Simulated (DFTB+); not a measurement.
DFTB+ input (SCC-DFTB): The folder sk holds the Slater-Koster set scc that CP2K ships.

```
Geometry = xyzFormat {
6

O      1.18305207     0.34569777     0.00221414
C     -0.01560079     0.64877161    -0.00691488
C     -0.95954357    -0.64362375     0.00203245
H     -0.38234312    -1.58832861     0.01484689
H     -1.61996547    -0.59478565     0.87932223
H     -1.61124183    -0.61335505    -0.88258769
}
Hamiltonian = DFTB {
  SCC = Yes
  SCCTolerance = 1e-8
  MaxSCCIterations = 300
  Charge = -1
  SlaterKosterFiles = Type2FileNames {
    Prefix = "sk/"
    Separator = ""
    Suffix = ".spl"
    LowerCaseTypeName = Yes
  }
  MaxAngularMomentum {
    C = "p"
    H = "s"
    O = "p"
  }
  Filling = Fermi { Temperature [K] = 0 }
}
ParserOptions { ParserVersion = 14 }
```

Output:

```
|===============================================================================
|
|  DFTB+ development version
|
|  Copyright (C) 2006 - 2025  DFTB+ developers group
|
|===============================================================================
|
|  When publishing results obtained with DFTB+, please cite the following
|  reference:
|
|    Recent Developments in DFTB+, a Software Package for Efficient Atomistic
|    Quantum Mechanical Simulations, J. Phys. Chem. A 129, 5373−5390 (2025).
|    [https://doi.org/10.1021/acs.jpca.5c01146]
|
|  You should also cite additional publications crediting the parametrization
|  data you use. Please consult the documentation of the SK-files for the
|  references.
|
|===============================================================================

Reading input file 'dftb_in.hsd'
Parser version: 14

--------------------------------------------------------------------------------
Reading SK-files:
./sk/oo.spl
./sk/oc.spl
./sk/oh.spl
./sk/cc.spl
./sk/ch.spl
./sk/hh.spl
Done.

Processed input in HSD format written to 'dftb_pin.hsd'

Starting initialization...
--------------------------------------------------------------------------------
WARNING!
-> Dipole printed for a charged system : origin dependent quantity
Mode:                        Static calculation
Self consistent charges:     Yes
SCC-tolerance:                 0.100000E-07
Max. scc iterations:                    300
Shell resolved Hubbard:      No
Spin polarisation:           No
Nr. of up electrons:             9.000000
Nr. of down electrons:           9.000000
Periodic boundaries:         No
Electronic solver:           Relatively robust
Mixer:                       Broyden mixer
Mixing parameter:                  0.200000
Nr. of chrg. vec. in memory:            300
Max. SCC-cycles:                        300
Electronic temperature:              0.100000E-07 H      0.272114E-06 eV
Initial charges:             Set automatically (system chrg:  -0.100E+01)
Included shells:             O:  s, p
                             C:  s, p
                             H:  s
Extra options:
                             Mulliken analysis

--------------------------------------------------------------------------------

***  Geometry step: 0

 iSCC Total electronic   Diff electronic      SCC error
    1   -0.79565385E+01    0.00000000E+00    0.21287162E+00
    2   -0.79608187E+01   -0.79565385E+01    0.11753094E+00
    3   -0.79632927E+01   -0.42801482E-02    0.55124605E-01
    4   -0.79634339E+01   -0.24739576E-02    0.11211864E-01
    5   -0.79634366E+01   -0.14122279E-03    0.87903660E-02
    6   -0.79634409E+01   -0.27752342E-05    0.43489251E-03
    7   -0.79634409E+01   -0.42895389E-05    0.96243586E-05
    8   -0.79634409E+01   -0.85772740E-08    0.54634710E-05
    9   -0.79634409E+01   -0.37614356E-11    0.23669905E-07
>> Charges saved for restart in charges.bin
   10   -0.79634409E+01   -0.15569768E-11    0.12789769E-12

Total Energy:                       -7.8025592312 H         -212.3184 eV
Extrapolated to 0K:                 -7.8025592312 H         -212.3184 eV
Total Mermin free energy:           -7.8025592312 H         -212.3184 eV
Force related energy:               -7.8025592312 H         -212.3184 eV

 Fermi distribution function

Calculation with static geometry

********************************************************************************
 iSCC Total electronic   Diff electronic      SCC error
   10   -0.79634409E+01   -0.15569768E-11    0.12789769E-12
********************************************************************************

 Total charge:    -1.00000000

 Atomic gross charges (e)
 Atom           Charge
    1      -0.44909848
    2      -0.31440848
    3      -0.20973617
    4       0.00125499
    5      -0.01400593
    6      -0.01400594

Nr. of electrons (up):     18.00000000
Atom populations (up)
 Atom       Population
    1       6.44909848
    2       4.31440848
    3       4.20973617
    4       0.99874501
    5       1.01400593
    6       1.01400594

l-shell populations (up)
 Atom Sh.   l       Population
    1   1   0       1.77317779
    1   2   1       4.67592069
    2   1   0       1.50327136
    2   2   1       2.81113711
    3   1   0       1.26518192
    3   2   1       2.94455425
    4   1   0       0.99874501
    5   1   0       1.01400593
    6   1   0       1.01400594

Orbital populations (up)
 Atom Sh.   l   m       Population  Label
    1   1   0   0       1.77317779  s
    1   2   1  -1       1.88995890  p_y
    1   2   1   0       1.32928034  p_z
    1   2   1   1       1.45668145  p_x
    2   1   0   0       1.50327136  s
    2   2   1  -1       1.23578191  p_y
    2   2   1   0       0.68447958  p_z
    2   2   1   1       0.89087562  p_x
    3   1   0   0       1.26518192  s
    3   2   1  -1       1.02919761  p_y
    3   2   1   0       0.90516645  p_z
    3   2   1   1       1.01019019  p_x
    4   1   0   0       0.99874501  s
    5   1   0   0       1.01400593  s
    6   1   0   0       1.01400594  s

Fermi level:                         0.2225830860 H            6.0568 eV
Band energy:                        -2.0801205500 H          -56.6030 eV
TS:                                  0.0000000000 H            0.0000 eV
Band free energy (E-TS):            -2.0801205500 H          -56.6030 eV
Extrapolated E(0K):                 -2.0801205500 H          -56.6030 eV
Input / Output electrons (q):     18.0000000000     18.0000000000

Energy H0:                          -8.1433509901 H         -221.5919 eV
Energy SCC:                          0.1799100434 H            4.8956 eV
Total Electronic energy:            -7.9634409467 H         -216.6963 eV
Repulsive energy:                    0.1608817155 H            4.3778 eV
Total energy:                       -7.8025592312 H         -212.3184 eV
Extrapolated to 0:                  -7.8025592312 H         -212.3184 eV
Total Mermin free energy:           -7.8025592312 H         -212.3184 eV
Force related energy:               -7.8025592312 H         -212.3184 eV

Non-constrained calculation

SCC converged

Warning: dipole moment is not defined absolutely!
Dipole moment:   -0.52983122   -0.39554356    0.00154546 au
Dipole moment:   -1.34669675   -1.00537152    0.00392816 Debye
```

The dipole moment of an ion depends on the origin.
